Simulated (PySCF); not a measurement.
**Disulfur monoxide (S2O): NMR shifts, electronic excitations and K edges in gas and solvents**

Aim: compute the NMR shifts, electronic excitations and K edges of Disulfur monoxide (S2O) (`O=S=S`), and see what a dielectric continuum does where one was used.

The runs use PySCF 2.14.0, with density-fitted response routines of our own; the level of theory stands in each step. All values are computed, except where a source is named. Atoms count from 0, in the outputs and in this text.

**Measured values to compare with.**

From NIST CCCBDB Release 22 (SRD 101), experimental dipoles, for the gas: dipole moment 1.47 D.

The runs below are set against these values where they give the same quantity.

## Step 1: The starting structure

3 atoms, charge 0, multiplicity 1; geometry from: GFN2-xTB.

Bonds of the start (Å): O0–S1 1.45, S1–S2 1.91.

## Step 2: Relaxing the molecule at PBE0-D3(BJ)/def2-SVP

Job settings and geometry (Å):

```
{"job": {"xc": "PBE0", "basis": "def2-SVP", "d3": "d3bj", "grid": 1, "kind": "geom"}, "charge": 0, "multiplicity": 1}
O     -1.314657     0.329632    -0.002958
S     -0.193542    -0.587131    -0.010704
S      1.519680     0.254961     0.001108
```

Log:

```text
step   0  E = -870.89317183  max force = 0.030688
step   1  E = -870.89445309  max force = 0.006207
step   2  E = -870.89454817  max force = 0.002150
step   3  E = -870.89456165  max force = 0.000754
step   4  E = -870.89456672  max force = 0.001174
step   5  E = -870.89456292  max force = 0.004079
step   6  E = -870.89456888  max force = 0.004680
step   7  E = -870.89458903  max force = 0.003177
step   8  E = -870.89460362  max force = 0.001337
step   9  E = -870.89460660  max force = 0.000233
optimisation converged
```

It took 9.3 s on 1 thread, shared host.

Step by step:

| step | energy from step 0 (eV) | largest force component (eV/Å) |
| --- | --- | --- |
| 0 | 0.0000 | 1.5780 |
| 1 | -0.0349 | 0.3192 |
| 2 | -0.0375 | 0.1106 |
| 3 | -0.0378 | 0.0388 |
| 4 | -0.0380 | 0.0604 |
| 5 | -0.0379 | 0.2098 |
| 6 | -0.0380 | 0.2407 |
| 7 | -0.0386 | 0.1634 |
| 8 | -0.0390 | 0.0688 |
| 9 | -0.0390 | 0.0120 |

Close pairs (by a distance rule), those that changed most:

| bond | before (Å) | after (Å) | change (Å) |
| --- | --- | --- | --- |
| O0–S1 | 1.448 | 1.474 | +0.026 |
| S1–S2 | 1.909 | 1.902 | -0.007 |

The next job starts from the end point, and lists it.

| at the end point | value |
| --- | --- |
| point group (found at 0.08 Å tolerance) | Cs |
| rotational constants (GHz, main isotopes) | 40.725, 4.978, 4.436 |
| dipole moment (D) | 1.59 |

## Step 3: Nuclear shieldings: PBE0/pcSseg-1 in chloroform

Job settings and geometry (Å):

```
{"job": {"kind": "nmr", "xc": "PBE0", "basis": "pcSseg-1", "solvent": "chloroform", "pop": true}, "charge": 0, "multiplicity": 1}
O     -1.236920     0.577379    -0.275362
S     -0.170749    -0.436360    -0.369272
S      1.419879    -0.144149     0.632346
```

Method: GIAO PBE0/pcSseg-1 NMR shielding, non-relativistic, IEF-PCM chloroform.

Log:

```text
coarse grid: 4336 points
cycle   1  E = -871.0190017927  dE =  6.374e-01  |g| = 7.630e-01  |ddm| = 2.230e+00
cycle   2  E = -870.3329457472  dE =  6.861e-01  |g| = 1.912e+00  |ddm| = 1.815e+00
cycle   3  E = -871.0973526785  dE = -7.644e-01  |g| = 3.537e-01  |ddm| = 1.575e+00
cycle   4  E = -871.1316176797  dE = -3.427e-02  |g| = 1.079e-01  |ddm| = 4.831e-01
cycle   5  E = -871.1349010244  dE = -3.283e-03  |g| = 1.330e-02  |ddm| = 1.179e-01
cycle   6  E = -871.1349406235  dE = -3.960e-05  |g| = 4.235e-03  |ddm| = 1.260e-02
cycle   7  E = -871.1349451244  dE = -4.501e-06  |g| = 8.240e-04  |ddm| = 3.952e-03
final grid: 34704 points
cycle   8  E = -871.1671125818  dE = -5.238e-06  |g| = 7.243e-03  |ddm| = 1.615e-02
cycle   9  E = -871.1670651713  dE =  4.741e-05  |g| = 1.667e-02  |ddm| = 1.600e-02
cycle  10  E = -871.1671207898  dE = -5.562e-05  |g| = 2.086e-03  |ddm| = 1.322e-02
cycle  11  E = -871.1671218450  dE = -1.055e-06  |g| = 4.101e-04  |ddm| = 2.393e-03
cycle  12  E = -871.1671218876  dE = -4.263e-08  |g| = 7.626e-05  |ddm| = 4.907e-04
cycle  13  E = -871.1671218894  dE = -1.801e-09  |g| = 1.310e-05  |ddm| = 9.236e-05
cycle  14  E = -871.1671218895  dE = -5.423e-11  |g| = 2.333e-06  |ddm| = 1.676e-05
converged SCF energy = -871.1671218895

GIAO shielding tensors (ppm)
atom      isotropic    diamagn.    paramagn.     s11        s22        s33       span
  0 O     -652.287     399.231   -1051.517  -1471.952   -802.984    318.076   1790.029
  1 S     -717.388    1051.652   -1769.041  -1729.415   -408.266    -14.484   1714.930
  2 S     -858.687    1055.867   -1914.554  -2254.271   -623.447    301.655   2555.926
```

Wall time 4.5 s (1 thread, shared host).

The references, computed at this level on geometries of the same kind, shield at (ppm): ¹⁷O H2O 341.0, ³³S CS2 495. Their shielding less the atom's gives the shift. The references are single molecules in the same continuum, so shifts against H2O, NH3, PH3, H3PO4 or CFCl3 are not on the usual liquid scales and can be off by tens of ppm.

| atoms | environment | σ (ppm) | δ (ppm) |
| --- | --- | --- | --- |
| O0 | S=O oxygen | -652.3 | 993.3 |
| S2 | sulfur bonded to S | -859 | 1354 |
| S1 | sulfur bonded to O, S | -717 | 1213 |

Charges from the same density, by scheme (e):

| atoms | Mulliken | IAO | Hirshfeld | ESP fit |
| --- | --- | --- | --- | --- |
| O0 | -0.46 | -0.70 | -0.26 | -0.32 |
| S1 | 0.61 | 0.96 | 0.36 | 0.43 |
| S2 | -0.15 | -0.26 | -0.10 | -0.11 |

Mayer bond orders: O0–S1 1.64, S1–S2 1.71.

## Step 4: NMR shieldings: PBE0/pcSseg-1 in dichloromethane

Job settings and geometry (Å):

```
{"job": {"kind": "nmr", "xc": "PBE0", "basis": "pcSseg-1", "solvent": "dichloromethane", "pop": false}, "charge": 0, "multiplicity": 1}
O     -1.236920     0.577379    -0.275362
S     -0.170749    -0.436360    -0.369272
S      1.419879    -0.144149     0.632346
```

With the program's defaults for keys left out, this is: GIAO PBE0/pcSseg-1 NMR shielding, non-relativistic, IEF-PCM dichloromethane.

Log:

```text
coarse grid: 4336 points
cycle   1  E = -871.0215481636  dE =  6.349e-01  |g| = 7.588e-01  |ddm| = 2.230e+00
cycle   2  E = -870.3778327369  dE =  6.437e-01  |g| = 1.865e+00  |ddm| = 1.770e+00
cycle   3  E = -871.1025367253  dE = -7.247e-01  |g| = 3.345e-01  |ddm| = 1.520e+00
cycle   4  E = -871.1327387157  dE = -3.020e-02  |g| = 1.017e-01  |ddm| = 4.543e-01
cycle   5  E = -871.1356325345  dE = -2.894e-03  |g| = 1.185e-02  |ddm| = 1.120e-01
cycle   6  E = -871.1356635649  dE = -3.103e-05  |g| = 3.769e-03  |ddm| = 1.137e-02
cycle   7  E = -871.1356670869  dE = -3.522e-06  |g| = 7.658e-04  |ddm| = 3.492e-03
final grid: 34704 points
cycle   8  E = -871.1678342440  dE = -5.683e-06  |g| = 7.076e-03  |ddm| = 1.607e-02
cycle   9  E = -871.1677924371  dE =  4.181e-05  |g| = 1.585e-02  |ddm| = 1.522e-02
cycle  10  E = -871.1678420728  dE = -4.964e-05  |g| = 2.004e-03  |ddm| = 1.242e-02
cycle  11  E = -871.1678430279  dE = -9.551e-07  |g| = 3.644e-04  |ddm| = 2.257e-03
cycle  12  E = -871.1678430609  dE = -3.295e-08  |g| = 7.582e-05  |ddm| = 4.462e-04
cycle  13  E = -871.1678430626  dE = -1.762e-09  |g| = 1.279e-05  |ddm| = 9.216e-05
cycle  14  E = -871.1678430627  dE = -5.377e-11  |g| = 2.333e-06  |ddm| = 1.639e-05
converged SCF energy = -871.1678430627

GIAO shielding tensors (ppm)
atom      isotropic    diamagn.    paramagn.     s11        s22        s33       span
  0 O     -640.811     399.375   -1040.187  -1449.849   -791.098    318.513   1768.361
  1 S     -719.301    1051.598   -1770.900  -1737.147   -405.189    -15.569   1721.578
  2 S     -850.354    1055.879   -1906.232  -2239.831   -613.454    302.223   2542.054
```

Wall time 2.2 s (1 thread, shared host).

In short: δ O0 982.9, S2 1346, S1 1215 ppm.

## Step 5: Ultraviolet spectrum: CAM-B3LYP/def2-SVPD

Job settings and geometry (Å):

```
{"job": {"kind": "uv", "xc": "CAM-B3LYP", "basis": "def2-SVPD", "dynamic": true, "nstates": 6, "ntriplets": 0}, "charge": 0, "multiplicity": 1}
O     -1.236920     0.577379    -0.275362
S     -0.170749    -0.436360    -0.369272
S      1.419879    -0.144149     0.632346
```

Method: TDDFT CAM-B3LYP/def2-SVPD, vertical, gas phase, core orbitals frozen in the response.

Log:

```text
coarse grid: 4336 points
cycle   1  E = -871.0422529197  dE =  6.030e-01  |g| = 7.688e-01  |ddm| = 2.336e+00
cycle   2  E = -870.6082956958  dE =  4.340e-01  |g| = 1.655e+00  |ddm| = 1.733e+00
cycle   3  E = -871.1543066856  dE = -5.460e-01  |g| = 2.460e-01  |ddm| = 1.253e+00
cycle   4  E = -871.1704323991  dE = -1.613e-02  |g| = 8.402e-02  |ddm| = 3.645e-01
cycle   5  E = -871.1724915662  dE = -2.059e-03  |g| = 9.108e-03  |ddm| = 1.019e-01
cycle   6  E = -871.1725161799  dE = -2.461e-05  |g| = 2.599e-03  |ddm| = 1.146e-02
cycle   7  E = -871.1725191156  dE = -2.936e-06  |g| = 4.719e-04  |ddm| = 5.266e-03
final grid: 34704 points
cycle   8  E = -871.2604931804  dE = -2.407e-06  |g| = 1.308e-03  |ddm| = 1.060e-02
cycle   9  E = -871.2604922739  dE =  9.064e-07  |g| = 2.512e-03  |ddm| = 2.667e-03
cycle  10  E = -871.2604935477  dE = -1.274e-06  |g| = 2.293e-04  |ddm| = 1.925e-03
cycle  11  E = -871.2604935639  dE = -1.615e-08  |g| = 7.296e-05  |ddm| = 3.690e-04
cycle  12  E = -871.2604935660  dE = -2.129e-09  |g| = 3.969e-05  |ddm| = 1.660e-04
cycle  13  E = -871.2604935667  dE = -6.692e-10  |g| = 1.310e-05  |ddm| = 6.968e-05
converged SCF energy = -871.2604935667

Static polarisability (au): isotropic 44.907, principal 31.230 36.900 66.591

Singlet excitations
state   eV       nm        f      main configurations
  1   2.2729    545.5   0.00006   H->L 1.00
  2   2.8735    431.5   0.00009   H-2->L 0.99
  3   4.2775    289.9   0.07973   H-1->L 0.89
  4   6.3634    194.8   0.00241   H->L+1 0.88
  5   6.8780    180.3   0.00014   H-1->L+1 0.75
  6   6.9878    177.4   0.00050   H-4->L 0.92
```

Wall time 3.7 s (1 thread, shared host).

The orbitals next to the gap, with their largest atomic shares:

| orbital | eV | atoms |
| --- | --- | --- |
| HOMO−3 | -14.52 | O0 47 %, S1 43 %, S2 10 % |
| HOMO−2 | -10.42 | O0 51 %, S2 26 %, S1 22 % |
| HOMO−1 | -10.31 | S2 52 %, O0 29 %, S1 19 % |
| HOMO | -9.61 | S2 73 %, S1 19 %, O0 7 % |
| LUMO | -3.21 | S1 41 %, S2 36 %, O0 23 % |
| LUMO+1 | 0.51 | S2 55 %, S1 36 %, O0 9 % |
| LUMO+2 | 0.84 | S1 57 %, S2 30 %, O0 12 % |

With each of the 6 states as a Gaussian band of 0.4 eV half-width at 1/e, the curve within the window shown has maxima at 290 nm (ε 3,200), 194 nm (ε 100) L/(mol cm). Beyond the last state computed it falls off for lack of states. The curve at chosen wavelengths:

nm, ε (L/mol/cm) and a bar:
```
      170         14 
      193        100 #
      216          8 
      239         19 
      261        809 ########
      284       3082 ##############################
      307       2248 ######################
      330        589 ######
      353         82 #
      376          9 
      398          3 
      421          4 
      444          4 
      467          4 
      490          3 
      513          3 
      535          3 
      558          3 
      581          2 
      604          2 
      627          1 
      650          1 
      672          1 
      695          1 
      718          0 
      741          0
```

Ground-state properties from the same run:

| property | computed | measured |
| --- | --- | --- |
| dipole moment (D) | 1.66 | 1.47 |
| polarisability (Å³) | 6.65 | – |
| HOMO–LUMO gap (eV) | 6.40 | – |
| −ε(HOMO) (eV) | 9.61 | – |
| C6 with itself (au) | 701 | – |

Measured: gas; NIST CCCBDB Release 22 (SRD 101), experimental dipoles.

## Step 6: Ultraviolet spectrum: CAM-B3LYP/def2-SVPD in chloroform

Job settings and geometry (Å):

```
{"job": {"kind": "uv", "xc": "CAM-B3LYP", "basis": "def2-SVPD", "solvent": "chloroform", "nstates": 6, "ntriplets": 0}, "charge": 0, "multiplicity": 1}
O     -1.236920     0.577379    -0.275362
S     -0.170749    -0.436360    -0.369272
S      1.419879    -0.144149     0.632346
```

Method: TDDFT CAM-B3LYP/def2-SVPD, vertical, IEF-PCM chloroform (non-equilibrium linear response), core orbitals frozen in the response.

Log:

```text
coarse grid: 4336 points
cycle   1  E = -871.0562333380  dE =  5.892e-01  |g| = 7.421e-01  |ddm| = 2.336e+00
cycle   2  E = -870.7606515861  dE =  2.956e-01  |g| = 1.431e+00  |ddm| = 1.608e+00
cycle   3  E = -871.1667306737  dE = -4.061e-01  |g| = 1.819e-01  |ddm| = 1.087e+00
cycle   4  E = -871.1751736973  dE = -8.443e-03  |g| = 5.445e-02  |ddm| = 2.701e-01
cycle   5  E = -871.1760291724  dE = -8.555e-04  |g| = 6.163e-03  |ddm| = 7.582e-02
cycle   6  E = -871.1760415409  dE = -1.237e-05  |g| = 1.758e-03  |ddm| = 8.867e-03
cycle   7  E = -871.1760430507  dE = -1.510e-06  |g| = 3.684e-04  |ddm| = 4.101e-03
final grid: 34704 points
cycle   8  E = -871.2640156008  dE = -2.345e-06  |g| = 1.292e-03  |ddm| = 1.050e-02
cycle   9  E = -871.2640149574  dE =  6.434e-07  |g| = 2.264e-03  |ddm| = 2.465e-03
cycle  10  E = -871.2640159466  dE = -9.892e-07  |g| = 1.823e-04  |ddm| = 1.653e-03
cycle  11  E = -871.2640159562  dE = -9.640e-09  |g| = 4.600e-05  |ddm| = 3.022e-04
cycle  12  E = -871.2640159573  dE = -1.069e-09  |g| = 2.341e-05  |ddm| = 1.206e-04
cycle  13  E = -871.2640159575  dE = -2.507e-10  |g| = 8.414e-06  |ddm| = 4.451e-05
converged SCF energy = -871.2640159575

Static polarisability (au): isotropic 57.415, principal 37.913 45.588 88.746

Singlet excitations
state   eV       nm        f      main configurations
  1   2.3045    538.0   0.00007   H->L 1.00
  2   2.9420    421.4   0.00011   H-2->L 0.99
  3   4.2182    293.9   0.11583   H-1->L 0.91
  4   6.3915    194.0   0.00228   H->L+1 0.88
  5   6.9058    179.5   0.00019   H-1->L+1 0.79
  6   7.0339    176.3   0.00059   H-4->L 0.93
```

Wall time 3 s (1 thread, shared host).

This run: HOMO -9.50 eV, LUMO -3.05 eV; lowest singlet 2.30 eV.

## Step 7: TDDFT and polarisability: CAM-B3LYP/def2-SVPD in dichloromethane

Job settings and geometry (Å):

```
{"job": {"kind": "uv", "xc": "CAM-B3LYP", "basis": "def2-SVPD", "solvent": "dichloromethane", "nstates": 6, "ntriplets": 0}, "charge": 0, "multiplicity": 1}
O     -1.236920     0.577379    -0.275362
S     -0.170749    -0.436360    -0.369272
S      1.419879    -0.144149     0.632346
```

Level: TDDFT CAM-B3LYP/def2-SVPD, vertical, IEF-PCM dichloromethane (non-equilibrium linear response), core orbitals frozen in the response.

Log:

```text
coarse grid: 4336 points
cycle   1  E = -871.0586633174  dE =  5.868e-01  |g| = 7.379e-01  |ddm| = 2.336e+00
cycle   2  E = -870.7811172711  dE =  2.775e-01  |g| = 1.398e+00  |ddm| = 1.591e+00
cycle   3  E = -871.1683730478  dE = -3.873e-01  |g| = 1.738e-01  |ddm| = 1.063e+00
cycle   4  E = -871.1760043680  dE = -7.631e-03  |g| = 5.068e-02  |ddm| = 2.575e-01
cycle   5  E = -871.1767453279  dE = -7.410e-04  |g| = 5.892e-03  |ddm| = 7.248e-02
cycle   6  E = -871.1767569010  dE = -1.157e-05  |g| = 1.626e-03  |ddm| = 8.773e-03
cycle   7  E = -871.1767582518  dE = -1.351e-06  |g| = 3.555e-04  |ddm| = 3.912e-03
final grid: 34704 points
cycle   8  E = -871.2647304969  dE = -2.342e-06  |g| = 1.279e-03  |ddm| = 1.047e-02
cycle   9  E = -871.2647299002  dE =  5.967e-07  |g| = 2.208e-03  |ddm| = 2.417e-03
cycle  10  E = -871.2647308347  dE = -9.346e-07  |g| = 1.759e-04  |ddm| = 1.600e-03
cycle  11  E = -871.2647308436  dE = -8.901e-09  |g| = 4.329e-05  |ddm| = 2.936e-04
cycle  12  E = -871.2647308446  dE = -9.856e-10  |g| = 2.172e-05  |ddm| = 1.150e-04
converged SCF energy = -871.2647308446

Static polarisability (au): isotropic 60.322, principal 39.589 47.729 93.647

Singlet excitations
state   eV       nm        f      main configurations
  1   2.3155    535.5   0.00007   H->L 1.00
  2   2.9592    419.0   0.00011   H-2->L 0.99
  3   4.2282    293.2   0.11504   H-1->L 0.91
  4   6.4031    193.6   0.00228   H->L+1 0.88
  5   6.9130    179.3   0.00019   H-1->L+1 0.80
  6   7.0467    175.9   0.00055   H-4->L 0.93
```

Wall time 3.8 s (1 thread, shared host).

Key values: HOMO -9.49 eV, LUMO -3.03 eV; lowest singlet 2.32 eV.

## Step 8: Core excitations: BHandHLYP/def2-SVPD+aug-pcX-1

Job settings and geometry (Å):

```
{"job": {"kind": "xas", "xc": "BHandHLYP", "basis": {"default": "aug-pcX-1", "H": "pcseg-1", "S": "def2-SVPD"}}, "charge": 0, "multiplicity": 1}
O     -1.236920     0.577379    -0.275362
S     -0.170749    -0.436360    -0.369272
S      1.419879    -0.144149     0.632346
```

Level: core-valence-separated TDA BHandHLYP/aug-pcX-1 H:pcseg-1 S:def2-SVPD, K edges, non-relativistic, gas phase.

Log:

```text
coarse grid: 4336 points
cycle   1  E = -871.0933281798  dE =  6.110e-01  |g| = 7.283e-01  |ddm| = 2.309e+00
cycle   2  E = -870.7758436737  dE =  3.175e-01  |g| = 1.460e+00  |ddm| = 1.434e+00
cycle   3  E = -871.1915429513  dE = -4.157e-01  |g| = 2.148e-01  |ddm| = 1.037e+00
cycle   4  E = -871.2036017692  dE = -1.206e-02  |g| = 8.147e-02  |ddm| = 3.317e-01
cycle   5  E = -871.2056707595  dE = -2.069e-03  |g| = 8.606e-03  |ddm| = 1.037e-01
cycle   6  E = -871.2056939970  dE = -2.324e-05  |g| = 2.610e-03  |ddm| = 1.135e-02
cycle   7  E = -871.2056972728  dE = -3.276e-06  |g| = 5.564e-04  |ddm| = 5.540e-03
final grid: 34704 points
cycle   8  E = -871.2580693533  dE = -1.535e-05  |g| = 1.278e-03  |ddm| = 5.969e-03
cycle   9  E = -871.2580690195  dE =  3.338e-07  |g| = 1.612e-03  |ddm| = 1.858e-03
cycle  10  E = -871.2580694902  dE = -4.707e-07  |g| = 5.128e-04  |ddm| = 1.545e-03
cycle  11  E = -871.2580695546  dE = -6.438e-08  |g| = 8.221e-05  |ddm| = 5.113e-04
cycle  12  E = -871.2580695571  dE = -2.487e-09  |g| = 2.967e-05  |ddm| = 1.363e-04
cycle  13  E = -871.2580695576  dE = -5.177e-10  |g| = 2.136e-05  |ddm| = 7.608e-05
converged SCF energy = -871.2580695576

O K edge
   eV          f      from atoms
  527.710   0.03816   O0
  532.316   0.03624   O0
  534.208   0.01235   O0
  535.248   0.00973   O0
  536.431   0.00227   O0
  536.496   0.00097   O0
  536.585   0.00328   O0
  537.408   0.00110   O0
```

Wall time 1.7 s (1 thread, shared host).

## Step 9: Run by run: NMR shifts

Shifts (ppm), with basis size and wall time:

| run | O0 | S2 | S1 | functions | time |
| --- | --- | --- | --- | --- | --- |
| PBE0/pcSseg-1 in chloroform | 993.3 | 1354 | 1213 | 65 | 4.5 s |
| PBE0/pcSseg-1 in dichloromethane | 982.9 | 1346 | 1215 | 65 | 2.2 s |

The continuum's effect on the ground state:

| solvent | ε | polarisation energy (Eh) | μ (D) |
| --- | --- | --- | --- |
| chloroform | 4.71 | -0.0040 | 1.92 |
| dichloromethane | 8.93 | -0.0049 | 1.97 |

## Step 10: Side by side: electronic excitations

Excitations and ground-state properties, with basis size and wall time:

| run | lowest singlet (eV) | brightest (eV) | f | gap (eV) | α (Å³) | μ (D) | functions | time |
| --- | --- | --- | --- | --- | --- | --- | --- | --- |
| CAM-B3LYP/def2-SVPD | 2.27 | 4.28 | 0.080 | 6.40 | 6.65 | 1.66 | 77 | 3.7 s |
| CAM-B3LYP/def2-SVPD in chloroform | 2.30 | 4.22 | 0.116 | 6.45 | 8.51 | 2.06 | 77 | 3 s |
| CAM-B3LYP/def2-SVPD in dichloromethane | 2.32 | 4.23 | 0.115 | 6.46 | 8.94 | 2.15 | 77 | 3.8 s |

The continuum's effect on the ground state:

| solvent | ε | polarisation energy (Eh) | μ (D) |
| --- | --- | --- | --- |
| chloroform | 4.71 | -0.0040 | 2.06 |
| dichloromethane | 8.93 | -0.0049 | 2.15 |

## Step 11: What came out

```
                                          quantity                                                  value
                                       point group                                                     Cs
              rotational constants (main isotopes)                                  40.73, 4.98, 4.44 GHz
¹⁷O shifts against H2O (PBE0/pcSseg-1, chloroform)                                              993.3 ppm
³³S shifts against CS2 (PBE0/pcSseg-1, chloroform)                                         1354, 1213 ppm
              lowest singlet (CAM-B3LYP/def2-SVPD)                            2.27 eV (545 nm), f = 0.000
          brightest single state of those computed                            state 3, 4.28 eV, f = 0.080
                                          O K edge  first line 527.71 eV, strongest 527.71 eV (f = 0.038)
                          range of the shift of O0                                     982.9 to 993.3 ppm
                       range of the lowest singlet                                        2.27 to 2.32 eV
```

What this shows: Relaxing lowered the energy by 0.039 eV in 9 steps; the close pair that moved most is O0–S1, from 1.448 to 1.474 Å. No frequency check was run at this level, so the end point may be a saddle. At PBE0/pcSseg-1: Shielding is most anisotropic at S2 (span 2556 ppm, paramagnetic term -1915 ppm). The lowest singlet, at 2.27 eV, is HOMO→LUMO 1.00 and is dark; of the 6 states computed, the strongest absorption comes from state 3 at 4.28 eV. The dipole moment, 1.66 D, compares with 1.47 D measured. At the O edge the strongest single line lifts a 1s electron of O0 into LUMO (weight 0.95), and it is the first line. Absolute edge energies from this method are off by several eV; spacings are better. Across the 2 runs the shift of O0 moves most, between 982.9 (PBE0/pcSseg-1 in dichloromethane) and 993.3 ppm (PBE0/pcSseg-1 in chloroform). The continuum holds electrostatics alone: no hydrogen bonds to the solvent, and the gas-phase geometry is kept. The lowest singlet runs from 2.27 eV (CAM-B3LYP/def2-SVPD) to 2.32 eV (CAM-B3LYP/def2-SVPD in dichloromethane), while the orbital gap spans 6.40 to 6.46 eV. The lowest state need not be the same one in every run.
